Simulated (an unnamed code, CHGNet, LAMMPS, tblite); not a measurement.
## Elastic constant C12 of fluorite CaF2: levels of theory against measurement

Reference value: 44 GPa (measured, temperature not stated, not corrected to a static lattice; as tabulated in Råsander and Moram (2015), arXiv:1505.02379).

| level (code) | value (GPa) | cell (Å³/atom) | difference (%) |
|---|---|---|---|
| ionic model grimes-caf2 (rigid ions, LAMMPS) | 40.8 | 13.80 | -7.3 |
| GFN2-xTB (tblite) | 36.9 | 9.40 | -16.1 |
| CHGNet 0.3.0 | 28.2 | 13.98 | -36 |
| LDA (unnamed code) | 59.1 | 12.59 | +34 |
| PBE (unnamed code) | 39.3 | 13.95 | -10.7 |
| PBEsol (unnamed code) | 46.6 | 13.27 | +5.9 |
| r²SCAN (unnamed code) | 48.5 | 13.41 | +10.2 |

The reference's temperature isn't stated, so close values are not ranked against it. Off by more than 25 %, or 35 % on the side where a correction would as a rule narrow the miss (bounds picked here): CHGNet 0.3.0 (-36 %).

The reference isn't brought to a static lattice, while the calculations are for one, so the differences are not the levels' errors alone.  GFN2-xTB: the relaxed volume lies over a fifth from the starting cell. GFN2-xTB: the method was fitted mainly to molecules. GFN2-xTB: the run uses a supercell at the zone centre in place of a k mesh. Each level is taken at its own relaxed cell. Cutoffs differ between the levels. The unnamed code's density-functional and Hartree–Fock values are scalar-relativistic unless marked +SOC, with PAW data made under PBE.

Empirical potentials (ionic model grimes-caf2) are fitted to chosen data: where that held the value shown, agreement is built in, and what lay outside the fit can be far off. Machine-learned potentials (CHGNet 0.3.0) are trained on DFT data: a solid inside that data is no test of them.

Differences are worked out from the printed values.

The unnamed code is an electronic-structure program.
